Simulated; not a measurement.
Rock-salt BaO: properties by level of theory

Reference values: lattice constant a 5.54 Å (measured, 300 K, not corrected to a static lattice; as tabulated in Santana et al. (2016), arXiv:1608.06321); bulk modulus 74.1 GPa (measured, 300 K, not corrected to a static lattice; as tabulated in Santana et al. (2016), arXiv:1608.06321); band gap 4.4 eV (measured, temperature not stated, not corrected to a static lattice; as tabulated in Abedi et al. (2022), arXiv:2211.14644).

```json
[
 {"level (code)": "PBEsol", "lattice constant a (Å)": "5.490", "bulk modulus B0 (GPa)": "77.8", "band gap (eV)": "1.94"},
 {"level (code)": "PBEsol+SOC", "lattice constant a (Å)": "5.490", "bulk modulus B0 (GPa)": "77.8", "band gap (eV)": "(withheld)"},
 {"level (code)": "revPBE", "lattice constant a (Å)": "(withheld)", "bulk modulus B0 (GPa)": "(withheld)", "band gap (eV)": "2.27"},
 {"level (code)": "LC-ωPBE", "lattice constant a (Å)": "5.526", "bulk modulus B0 (GPa)": "77.6", "band gap (eV)": "8.52"}
]
```

Task: Fill in the missing entries.

Result: 
- PBEsol+SOC, band gap (eV): 1.89
- revPBE, lattice constant a (Å): 5.622
- revPBE, bulk modulus B0 (GPa): 63.3

Differences from the reference values (errors of the level alone only where the reference is corrected to a static lattice):

```tsv
level	lattice constant a (%)	bulk modulus (%)	band gap (eV)
PBEsol	-0.90	+5.0	-2.46
PBEsol+SOC	-0.90	+5.0	-2.51
revPBE	+1.48	-14.6	-2.13
LC-ωPBE	-0.25	+4.7	+4.12
```

Nearest: lattice constant a, not ranked (reference at room or unstated temperature); bulk modulus, not ranked (reference at room or unstated temperature); band gap, not ranked (one source).

Computed values are for a static lattice. Spin–orbit coupling is included only where a level's name says +SOC; with heavier elements it mostly lowers gaps and can invert bands.  Lattice constants and bulk moduli come from each level's own equation-of-state fit. Band gaps of PBEsol and PBEsol+SOC are at the measured cell; revPBE at the level's own equilibrium cell; LC-ωPBE at the level's own relaxed cell. Cutoffs and k meshes differ between the levels. The program's density-functional and Hartree–Fock values are scalar-relativistic unless marked +SOC, with PAW data made under PBE.

The program's density-functional and Hartree–Fock values are scalar-relativistic unless marked +SOC, with PAW data made under PBE.

Differences are worked out from the printed values.

The computed numbers hold no vibrational or temperature effects.
